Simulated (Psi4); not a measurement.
# CH3Cl (chloromethane): PBE0/def2-TZVPP

What is the vertical ionisation energy of CH3Cl (chloromethane) at PBE0/def2-TZVPP? 

Program for the calculation: Psi4 1.11.

1 further run of the same task is left out (it didn't finish).

**Measured values to compare with.**

NIST CCCBDB quotes, for the gas: vertical ionisation energy 11.29 eV; dipole moment 1.87 D.

How close the calculation comes is told below.

## (1) The molecule

CH3Cl: 5 atoms, total charge 0, spin state singlet. As SMILES, `CCl`. The coordinates come from a PBE0-D4/def2-TZVP relaxation.

Bond lengths: C1–Cl2 1.773 Å, C1–H3 1.087 Å, C1–H4 1.088 Å, C1–H5 1.088 Å. Angles: Cl2–C1–H3 108.7°, Cl2–C1–H4 108.7°, Cl2–C1–H5 108.6°, H3–C1–H4 110.3°, H3–C1–H5 110.3°, H4–C1–H5 110.3°.

## (2) Energy and forces at PBE0/def2-TZVPP

ch3cl.dat reads:

```
memory 1.6 GB

molecule mol {
  C     -0.120900     0.010000     0.051300
  Cl     1.469400    -0.290800    -0.672500
  H     -0.284800    -0.715400     0.844700
  H     -0.880000    -0.097100    -0.720100
  H     -0.133800     1.019700     0.455100
  symmetry c1
}

set globals {
  basis                def2-TZVPP
  puream               true
  e_convergence        1e-09
  d_convergence        1e-08
  scf_type             pk
  dft_radial_points    99
  dft_spherical_points 590
}

e, wfn = gradient("pbe0", return_wfn=True)
oeprop(wfn, "QUADRUPOLE", "MAYER_INDICES", "MULLIKEN_CHARGES")
```

Started as:

```bash
$ psi4 -i ch3cl.dat -o ch3cl.out -n 1
```

ch3cl.out, shortened:

```text
[...]
  Running in c1 symmetry.
[...]
  Nuclear repulsion =   51.538287153676670
[...]
  Multiplicity = 1
[...]
  Nalpha       = 13
  Nbeta        = 13
[...]
    Number of basis functions: 115
[...]
   @RKS iter   1:  -499.79530279553052   -1.93020e-01   4.88615e-03 DIIS/ADIIS
[...]
   @RKS iter  10:  -499.93612972778027    5.68434e-14   1.44918e-09 DIIS
[...]
    Orbital Energies [Eh]
    ---------------------
    Doubly Occupied:
       1A   -101.692732     2A    -10.277348     3A     -9.518631
       4A     -7.253010     5A     -7.244237     6A     -7.244237
       7A     -0.876493     8A     -0.696312     9A     -0.464827
      10A     -0.464803    11A     -0.428661    12A     -0.309542
      13A     -0.309536
[...]
  @RKS Final Energy:  -499.93612972778027
   => Energetics <=
    Nuclear Repulsion Energy =             51.5382871536766700
    One-Electron Energy =                -790.8734496002437027
    Two-Electron Energy =                 265.5457121510257821
    DFT Exchange-Correlation Energy =     -26.1466794322390612
    Empirical Dispersion Energy =           0.0000000000000000
    VV10 Nonlocal Energy =                  0.0000000000000000
    Total Energy =                       -499.9361297277802691
[...]
  -Total Gradient:
     Atom            X                  Y                   Z
    ------   -----------------  -----------------  -----------------
       1        0.000406503965    -0.000120108858    -0.000131367607
       2        0.000037193948    -0.000001272493    -0.000017964715
       3       -0.000064839477    -0.000352962741     0.000374806018
       4       -0.000391392457    -0.000056376796    -0.000423799147
       5        0.000013884698     0.000530423560     0.000197724708
[...]
 Multipole Moments:
 ------------------------------------------------------------------------------------
     Multipole            Electronic (a.u.)      Nuclear  (a.u.)        Total (a.u.)
 ------------------------------------------------------------------------------------
 L = 1.  Multiply by 2.5417464519 to convert [e a0] to [Debye]
 Dipole X            :          3.7372654           -4.4075765           -0.6703111
 Dipole Y            :         -0.7070340            0.8338383            0.1268043
 Dipole Z            :         -1.7008215            2.0058950            0.3050735
 Magnitude           :                                                    0.7473059
 L = 2.  Multiply by 1.3450342976 to convert [e a0^2] to [Debye ang]
 Quadrupole XX       :        -76.3187932           62.8780087          -13.4407845
 Quadrupole XY       :         10.5812955          -10.8179676           -0.2366721
[...]
  Mulliken Charges: (a.u.)
   Center  Symbol    Alpha    Beta     Spin     Total
       1     C     3.11564  3.11564  0.00000 -0.23127
       2    CL     8.57920  8.57920  0.00000 -0.15840
       3     H     0.43505  0.43505  0.00000  0.12990
       4     H     0.43506  0.43506  0.00000  0.12988
       5     H     0.43505  0.43505  0.00000  0.12989
   Total alpha = 13.00000, Total beta = 13.00000, Total charge =  0.00000
  Mayer Bond Indices:
[...]
```

It took 35 s on 1 thread of Intel Xeon Platinum 8259CL at 2.50GHz (Skylake/Cascade Lake), shared host; peak memory 0.68 GiB.

## (3) The doublet cation

job.in reads:

```
memory 1600 MB

molecule m {
  1 2
  C
  Cl 1 R2
  H 1 R3 2 A3
  H 1 R4 3 A4 2 D4
  H 1 R5 3 A5 4 D5

  R2 = 1.77297
  R3 = 1.087452
  A3 = 108.65498
  R4 = 1.087548
  A4 = 110.28018
  D4 = 118.98597
  R5 = 1.087527
  A5 = 110.28189
  D5 = 122.03188
  symmetry c1
}

set reference uks
set puream true
set e_convergence 1e-09
set d_convergence 1e-08
set scf_type pk
set dft_radial_points 99
set dft_spherical_points 590
set maxiter 100

energy_value, wavefunction = gradient("pbe0/def2-TZVPP", return_wfn=True)
oeprop(wavefunction, "DIPOLE", "QUADRUPOLE", "WIBERG_LOWDIN_INDICES")
```

Started as:

```bash
$ psi4 -i job.in -o job.out -n 1
```

job.out, shortened:

```text
[...]
  Running in c1 symmetry.
[...]
  Nuclear repulsion =   51.538279347123733
[...]
  Multiplicity = 2
[...]
  Nalpha       = 13
  Nbeta        = 12
[...]
    Number of basis functions: 115
[...]
   @UKS iter   1:  -499.36642256489750    2.35862e-01   4.90650e-03 ADIIS/DIIS
[...]
   @UKS iter  37:  -499.52409640695714   -3.58114e-12   4.33989e-09 DIIS
[...]
   @S^2 Observed:                7.544041776E-01
[...]
  @UKS Final Energy:  -499.52409640695714
   => Energetics <=
    Nuclear Repulsion Energy =             51.5382793471237335
    One-Electron Energy =                -782.1578934130770904
    Two-Electron Energy =                 256.9780934549445419
    DFT Exchange-Correlation Energy =     -25.8825757959483767
    Empirical Dispersion Energy =           0.0000000000000000
    VV10 Nonlocal Energy =                  0.0000000000000000
    Total Energy =                       -499.5240964069571419
[...]
  -Total Gradient:
     Atom            X                  Y                   Z
    ------   -----------------  -----------------  -----------------
       1        0.000096428041    -0.026292765853    -0.008881721755
       2       -0.000009174965     0.003522238616     0.016829081935
       3       -0.000030381456    -0.001563997641    -0.003732047650
       4        0.006060824579     0.012168442769    -0.002114657280
       5       -0.006117707603     0.012166107605    -0.002099370552
[...]
 Multipole Moments:
 ------------------------------------------------------------------------------------
     Multipole            Electronic (a.u.)      Nuclear  (a.u.)        Total (a.u.)
 ------------------------------------------------------------------------------------
 L = 1.  Multiply by 2.5417464519 to convert [e a0] to [Debye]
 Dipole X            :          0.0001414            0.0000053            0.0001466
 Dipole Y            :         -0.0466003           -0.0002127           -0.0468130
 Dipole Z            :          4.0565400           -4.9138213           -0.8572813
 Magnitude           :                                                    0.8585585
 L = 2.  Multiply by 1.3450342976 to convert [e a0^2] to [Debye ang]
 Quadrupole XX       :        -16.7355641            5.6871902          -11.0483739
 Quadrupole XY       :         -0.0022316           -0.0000048           -0.0022365
[...]
```

It took 1.8 min on 1 thread of Intel Xeon Platinum 8259CL at 2.50GHz (Skylake/Cascade Lake), shared host; peak memory 0.67 GiB.

## (4) Results

At PBE0/def2-TZVPP:

| quantity | value |
| --- | --- |
| singlet CH3Cl: total energy | -499.93613 Eh |
| singlet CH3Cl: dipole moment | 1.90 D |
| singlet CH3Cl: HOMO energy | -8.42 eV |
| singlet CH3Cl: LUMO energy | 0.84 eV |
| singlet CH3Cl: HOMO–LUMO gap | 9.26 eV |
| singlet CH3Cl: largest force on an atom | 0.030 eV/Å |
| doublet cation: total energy | -499.52410 Eh |
| doublet cation: HOMO energy (highest over α and β) | -16.83 eV |
| doublet cation: LUMO energy (lowest over α and β) | -13.95 eV |
| doublet cation: ⟨S²⟩ | 0.754 |
| doublet cation: largest force on an atom | 1.427 eV/Å |
| vertical ionisation energy (to the doublet cation) | 11.212 eV |

What this shows: Removing an electron at fixed nuclei costs 11.21 eV (1082 kJ/mol). −ε(HOMO) before ionisation, 8.42 eV, is 2.79 eV below this ionisation energy. The measured vertical value is 11.29 eV (NIST CCCBDB): this level is 0.08 eV (0.7 %) too low. At PBE0/def2-TZVPP: The measured dipole moment is 1.87 D (NIST CCCBDB); the computed value is 0.03 D (1.6 %) too high.
